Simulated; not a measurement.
# Rh, first-principles data

Rh:
```
Rh
1.0
    0.00000     1.89009     1.89009
    1.89009     0.00000     1.89009
    1.89009     1.89009     0.00000
Rh
1
Cartesian
  0.00000   0.00000   0.00000
```

Space group Fm-3m (No. 225), fcc (Cu type); conventional cell a = b = c = 3.7802 Å, α = β = γ = 90.00°.

Method: PBEsol (plane waves, PAW). The cell and atoms are relaxed at this level. Other levels are named where they apply.

**Cell and energy**

```json
{
  "volume_per_atom": "13.50 Å³",
  "density": "12.65 g/cm³"
}
```

**Electronic structure**

```json
{
  "electronic_character": "metallic (no gap)",
  "Density of states at the Fermi level": "1.2 states/eV per atom (mean over ±0.08 eV)",
  "Gap with spin–orbit coupling": "none (metallic)"
}
```

**Mechanics**

```json
{
 "Bulk modulus (Birch–Murnaghan fit)": "2950 kbar",
 "Pressure derivative B′": "5.1",
 "Elastic constants (relaxed ions, GPa)": "C11 = 468, C12 = 209, C44 = 210",
 "mechanical_stability": "stable (all eigenvalues of C positive)",
 "hill_bulk_and_shear_moduli": "295 and 173 GPa",
 "Young's modulus": "434 GPa",
 "Poisson's ratio": "0.25",
 "debye_temperature_from_the_elastic_constants": "514 K"
}
```

Measured values beside these (the calculation is for a static lattice, so differences also hold thermal and zero-point effects unless the basis says static lattice):

```tsv
quantity	measured	PBEsol	basis and source
a (Å)	3.794	3.780	static lattice; 0 K; static lattice: zero-point anharmonic expansion removed; as given in Daniel Mejia-Rodriguez, S. B. Trickey, Physical review. B. (2018), arXiv:1807.09216
B₀ (GPa)	271	295	static lattice; 0 K; corrected for temperature and zero-point phonon effects; as given in H. Levämäki, M. P. J. Punkkinen, K. Kokko et al., Physical Review B (2014), arXiv:1402.3671
C11 (GPa)	413	468	temperature not stated; as given in Michael J. Mehl, Dimitrios A. Papaconstantopoulos, Physical review. B, Condensed matter (1996), arXiv:mtrl-th/9602003
C12 (GPa)	194	209	temperature not stated; as given in Michael J. Mehl, Dimitrios A. Papaconstantopoulos, Physical review. B, Condensed matter (1996), arXiv:mtrl-th/9602003
C44 (GPa)	184	210	temperature not stated; as given in Michael J. Mehl, Dimitrios A. Papaconstantopoulos, Physical review. B, Condensed matter (1996), arXiv:mtrl-th/9602003
```

The cell was relaxed with PBEsol under the symmetry of its start. The run is not spin-polarised. As this level gives no gap, shear constants depend on the k-mesh and smearing (Fermi–Dirac, 0.1 eV here). On the denser mesh and wider smearing of the elastic run this cell carries a stress of 0.4 GPa. Spin–orbit coupling is left out wherever it is not named.

Potentials: the earlier of the program's two PAW sets. The files were generated under PBE; for other functionals the program regenerates the frozen cores, and for LDA and PBEsol the local potential too.
